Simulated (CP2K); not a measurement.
**HF/3-21G run of CH3F (fluoromethane)**

What is the vertical singlet–triplet gap of CH3F (fluoromethane) at HF/3-21G? 

The results are computed with CP2K 2026.2.

8 further runs of the same task are left out: 6 that didn't finish, 2 set aside as unsound or not needed.

**The experiment to reproduce.**

NIST CCCBDB quotes, for the gas: dipole moment 1.85 D.

The runs below are set against these values where they give the same quantity.

### 1 Starting point

CH3F: 5 atoms, total charge 0, spin state singlet. As SMILES, `CF`. The coordinates come from a PBE0-D4/def2-TZVP relaxation.

Bond lengths: C1–F2 1.376 Å, C1–H3 1.092 Å, C1–H4 1.092 Å, C1–H5 1.092 Å. Angles: F2–C1–H3 109.1°, F2–C1–H4 109.1°, F2–C1–H5 109.1°, H3–C1–H4 109.9°, H3–C1–H5 109.9°, H4–C1–H5 109.9°.

### 2 A single-point energy at HF/3-21G

The input, calc.inp:

```
&FORCE_EVAL
 METHOD Quickstep
 &DFT
  BASIS_SET_FILE_NAME ./3_21g.basis
  POTENTIAL_FILE_NAME POTENTIAL
  ! Quickstep
  &QS
   METHOD GAPW
   EPS_DEFAULT 1.0E-10
  &END QS
  ! real-space grids
  &MGRID
   CUTOFF 280
   REL_CUTOFF 50
   NGRIDS 4
  &END MGRID
  ! cluster boundary conditions
  &POISSON
   PERIODIC NONE
   POISSON_SOLVER MULTIPOLE
  &END POISSON
  &SCF
   SCF_GUESS ATOMIC
   EPS_SCF 1.0E-07
   MAX_SCF 150
   ADDED_MOS 10
   &DIAGONALIZATION
    ALGORITHM STANDARD
   &END DIAGONALIZATION
   &MIXING
    METHOD DIRECT_P_MIXING
    ALPHA 0.4
   &END MIXING
  &END SCF
  &XC
   &XC_FUNCTIONAL NONE
   &END XC_FUNCTIONAL
   &HF
    FRACTION 1
    &SCREENING
     EPS_SCHWARZ 1.0E-10
    &END SCREENING
    &MEMORY
     MAX_MEMORY 1050
    &END MEMORY
   &END HF
  &END XC
  ! extra output
  &PRINT
   &MOMENTS
    PERIODIC F
    REFERENCE COM
    MAX_MOMENT 1
   &END MOMENTS
   &MO ON
    ENERGIES T
    OCCUPATION_NUMBERS T
    NDIGITS 6
    &EACH
     QS_SCF 0
    &END EACH
    ADD_LAST NUMERIC
   &END MO
   &LOWDIN ON
   &END LOWDIN
   &HIRSHFELD OFF
   &END HIRSHFELD
  &END PRINT
 &END DFT
 &SUBSYS
  &CELL
   ABC 9 8.5 8.8
   PERIODIC NONE
  &END CELL
  &COORD
   C     -0.050700     0.032900     0.007800
   F      1.094100    -0.710500    -0.168600
   H     -0.918700    -0.626900    -0.058000
   H     -0.104800     0.796000    -0.772000
   H     -0.019800     0.508500     0.990700
  &END COORD
  &TOPOLOGY
   &CENTER_COORDINATES
   &END CENTER_COORDINATES
  &END TOPOLOGY
  &KIND C
   BASIS_SET 3-21G
   POTENTIAL ALL
   LEBEDEV_GRID 194
   RADIAL_GRID 100
  &END KIND
  &KIND F
   BASIS_SET 3-21G
   POTENTIAL ALL
   LEBEDEV_GRID 194
   RADIAL_GRID 100
  &END KIND
  &KIND H
   BASIS_SET 3-21G
   POTENTIAL ALL
   LEBEDEV_GRID 194
   RADIAL_GRID 100
  &END KIND
 &END SUBSYS
&END FORCE_EVAL

&GLOBAL
 PROJECT_NAME calc
 RUN_TYPE ENERGY
 PRINT_LEVEL MEDIUM
&END GLOBAL
```

Command:

```console
OMP_NUM_THREADS=1 cp2k.psmp -i calc.inp > calc.out 2>&1
```

The log of the run:

```text
CP2K| version string:                                       CP2K version 2026.2
[...]
 GLOBAL| Method name                                                        CP2K
[...]
 GLOBAL| Run type                                                         ENERGY
[...]
 DFT| Spin restricted Kohn-Sham (RKS) calculation                            RKS
 DFT| Multiplicity                                                             1
[...]
 DFT| Charge                                                                   0
[...]
 QS| Method:                                                                GAPW
[...]
 QS| Density cutoff [a.u.]:                                                140.0
[...]
 QS| Relative density cutoff [a.u.]:                                        25.0
[...]
                             - Atoms:                                          5
[...]
                             - Spherical basis functions:                     24
[...]
 Number of electrons:                                                         18
[...]
     1 P_Mix/Diag. 0.40E+00    0.4     0.58728699      -138.4829508414 -1.38E+02
[...]
    15 DIIS/Diag.  0.32E-06    0.2     0.00000008      -138.2814490473 -3.69E-13
  *** SCF run converged in    15 steps ***
[...]
  Overlap energy of the core charge distribution:               0.00000248322021
  Self energy of the core charge distribution:               -137.90755818045756
  Core Hamiltonian energy:                                     -9.89964644077480
  Hartree energy:                                              37.48610709570008
  Exchange-correlation energy:                                  0.00000000000000
  Hartree-Fock Exchange energy:                               -16.29632323132499
[...]
                     Mulliken Population Analysis
 #  Atom  Element  Kind  Atomic population                           Net charge
       1     C        1          6.153338                             -0.153338
       2     F        2          9.414245                             -0.414245
       3     H        3          0.810557                              0.189443
       4     H        3          0.810968                              0.189032
       5     H        3          0.810891                              0.189109
 # Total charge                             18.000000                  0.000000
[...]
  Dipole moment [Debye]
    X= -0.1854652E+01 Y=  0.1204220E+01 Z=  0.2862265E+00  Total=      2.2297549
 ENERGY| Total FORCE_EVAL ( QS ) energy [hartree]           -138.281449047269263
[...]
```

Wall time 3.6 s (1 thread of Arm Neoverse V1, shared host); peak memory 0.4 GiB.

### 3 The triplet at the same level

The input, molecule.xyz:

```xyz
5

C     -0.050700     0.032900     0.007800
F      1.094100    -0.710500    -0.168600
H     -0.918700    -0.626900    -0.058000
H     -0.104800     0.796000    -0.772000
H     -0.019800     0.508500     0.990700
```

The input, molecule.inp:

```
&GLOBAL
  PROJECT_NAME molecule
  RUN_TYPE ENERGY
  PRINT_LEVEL MEDIUM
&END

&FORCE_EVAL
  METHOD QS
  &DFT
    BASIS_SET_FILE_NAME ./3_21g.basis
    POTENTIAL_FILE_NAME POTENTIAL
    CHARGE 0
    MULTIPLICITY 3
    UKS T
    &QS
      METHOD GAPW
      EPS_DEFAULT 1.0E-10
    &END
    &MGRID
      CUTOFF 280
      REL_CUTOFF 50
      NGRIDS 4
    &END
    &POISSON
      PERIODIC NONE
      POISSON_SOLVER MULTIPOLE
    &END
    &SCF
      SCF_GUESS ATOMIC
      EPS_SCF 1.0E-06
      MAX_SCF 30
      &OT ON
        MINIMIZER DIIS
        PRECONDITIONER FULL_SINGLE_INVERSE
      &END
      &OUTER_SCF
        EPS_SCF 1.0E-06
        MAX_SCF 8
      &END
    &END
    &XC
      &XC_FUNCTIONAL NONE
      &END
      &HF
        FRACTION 1
        &SCREENING
          EPS_SCHWARZ 1.0E-10
          SCREEN_ON_INITIAL_P F
        &END
        &INTERACTION_POTENTIAL
          POTENTIAL_TYPE COULOMB
        &END
        &MEMORY
          MAX_MEMORY 1050
        &END
      &END
    &END
    &PRINT
      &MOMENTS
        PERIODIC F
        REFERENCE COM
        MAX_MOMENT 1
      &END
      &MO_CUBES
        NLUMO 5
        NHOMO -1
        WRITE_CUBE F
      &END
      &LOWDIN ON
      &END
      &HIRSHFELD OFF
      &END
    &END
  &END
  &SUBSYS
    &CELL
      ABC [angstrom] 9 8.5 8.8
      PERIODIC NONE
    &END
    &TOPOLOGY
      COORD_FILE_NAME molecule.xyz
      COORD_FILE_FORMAT XYZ
      &CENTER_COORDINATES
      &END
    &END
    &KIND C
      BASIS_SET 3-21G
      POTENTIAL ALL
      LEBEDEV_GRID 194
      RADIAL_GRID 100
    &END
    &KIND F
      BASIS_SET 3-21G
      POTENTIAL ALL
      LEBEDEV_GRID 194
      RADIAL_GRID 100
    &END
    &KIND H
      BASIS_SET 3-21G
      POTENTIAL ALL
      LEBEDEV_GRID 194
      RADIAL_GRID 100
    &END
  &END
&END
```

Command:

```console
OMP_NUM_THREADS=1 cp2k.psmp molecule.inp > molecule.out
```

The log of the run:

```text
CP2K| version string:                                       CP2K version 2026.2
[...]
 GLOBAL| Method name                                                        CP2K
[...]
 GLOBAL| Run type                                                         ENERGY
[...]
 DFT| Spin unrestricted (spin-polarized) Kohn-Sham calculation               UKS
 DFT| Multiplicity                                                             3
[...]
 DFT| Charge                                                                   0
[...]
 QS| Method:                                                                GAPW
[...]
 QS| Density cutoff [a.u.]:                                                140.0
[...]
 QS| Relative density cutoff [a.u.]:                                        25.0
[...]
                             - Atoms:                                          5
[...]
                             - Spherical basis functions:                     24
[...]
 Number of electrons:                                                         10
[...]
     1 OT DIIS     0.80E-01    0.4     0.59580068      -132.8283949054 -1.33E+02
[...]
     9 OT DIIS     0.80E-01    0.3     0.00000096      -137.9079099036 -5.77E-11
  *** SCF run converged in     9 steps ***
[...]
  Overlap energy of the core charge distribution:               0.00000248322021
  Self energy of the core charge distribution:               -137.90755818045756
  Core Hamiltonian energy:                                     -9.61336452971989
  Hartree energy:                                              37.52600953835783
  Exchange-correlation energy:                                  0.00000000000000
  Hartree-Fock Exchange energy:                               -16.26343556217408
[...]
                     Mulliken Population Analysis
 #  Atom  Element  Kind  Atomic population (alpha,beta) Net charge  Spin moment
       1     C        1         3.961608     2.860871    -0.822478     1.100737
       2     F        2         4.916984     3.915266     0.167750     1.001718
       3     H        3         0.386996     0.371248     0.241756     0.015748
       4     H        3         0.376610     0.400637     0.222753    -0.024026
       5     H        3         0.357802     0.451978     0.190220    -0.094176
 # Total charge and spin       10.000000     8.000000    -0.000000     2.000000
[...]
  Dipole moment [Debye]
    X=  0.5860530E+00 Y= -0.5730981E+00 Z= -0.2674261E+00  Total=      0.8622159
[...]
 HOMO - LUMO gap [eV] :   13.982500
 ENERGY| Total FORCE_EVAL ( QS ) energy [hartree]           -137.907909903640927
[...]
```

Wall time 44 s (1 thread of Arm Neoverse V1, shared host); peak memory 0.42 GiB.

### 4 Outcome

At HF/3-21G:

```
                                        quantity          value
                           singlet: total energy  -138.28145 Eh
                          singlet: dipole moment         2.23 D
                            singlet: HOMO energy      -13.95 eV
                            singlet: LUMO energy        7.51 eV
                          singlet: HOMO–LUMO gap       21.45 eV
                           triplet: total energy  -137.90791 Eh
                          triplet: dipole moment         0.86 D
     triplet: HOMO energy (highest over α and β)       -3.05 eV
      triplet: LUMO energy (lowest over α and β)        0.64 eV
                                   triplet: ⟨S²⟩          2.008
vertical energy of the triplet above the singlet      10.165 eV
```

In words: At this shape the triplet lies 10.16 eV (234 kcal/mol) above the singlet. At HF/3-21G: The measured dipole moment is 1.85 D (NIST CCCBDB); the computed value is 0.38 D (21 %) too high.
